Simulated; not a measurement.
**ZnF$_{2}$, first-principles data**

ZnF2:
Space group P4₂/mnm (No. 136); a = b = 4.7405 Å, c = 3.1422 Å, α = β = γ = 90.00°

```json
[
 {"atom": "Zn", "site": "2a", "symmetry": "m.mm", "x": "0.0000", "y": "0.0000", "z": "0.0000"},
 {"atom": "F", "site": "4f", "symmetry": "m.2m", "x": "0.3041", "y": "0.3041", "z": "0.0000"}
]
```

Space group P4_2/mnm (No. 136), rutile; conventional cell a = b = 4.741 Å, c = 3.142 Å, α = β = γ = 90.00°.

Method: plane-wave PAW HSE06. Geometry: relaxed at this level of theory. Other levels are named where they apply.

**Cell and energy**

```
Quantity              Value
---------------  ----------
Volume per atom    11.77 Å³
Density          4.86 g/cm³
```

**Electronic structure**

```
Property                                              Result
----------------------------------------  ------------------
Band gap                                  6.10 eV (indirect)
Valence-band maximum                                    at R
Conduction-band minimum                                 at Γ
Smallest direct gap on the standard path             6.15 eV
```

**Mechanics**

```
Quantity                             Result
----------------------------------  -------
Bulk modulus (Birch–Murnaghan fit)  102 GPa
Pressure derivative B′                  6.1
```

**Charges**

```
Property                                        Value
--------------------------------  -------------------
Bader charges                     Zn +1.55, F -0.77 e
```

Measured values beside these (the calculation is for a static lattice, so differences also hold thermal and zero-point effects unless the basis says static lattice):

```tsv
quantity	measured	HSE06	basis and source
gap (eV)	7.50	6.10	temperature not stated; midpoint of the printed range; as given in Dominik Kurzydłowski, Anna Oleksiak, Sharad Babu Pillai et al., Inorganic Chemistry (2020), arXiv:1912.01850
a (Å)	4.704	4.741	room temperature; as given in Dominik Kurzydłowski, Anna Oleksiak, Sharad Babu Pillai et al., Inorganic Chemistry (2020), arXiv:1912.01850
c (Å)	3.134	3.142	room temperature; as given in Dominik Kurzydłowski, Anna Oleksiak, Sharad Babu Pillai et al., Inorganic Chemistry (2020), arXiv:1912.01850
```

The cell was relaxed with HSE06 under the symmetry of its start. The hybrid was solved on a coarse mesh, the path and, where they were found, the r²SCAN edge points; its band edges are the extreme levels among these.

Potentials: the later of the program's two PAW sets.
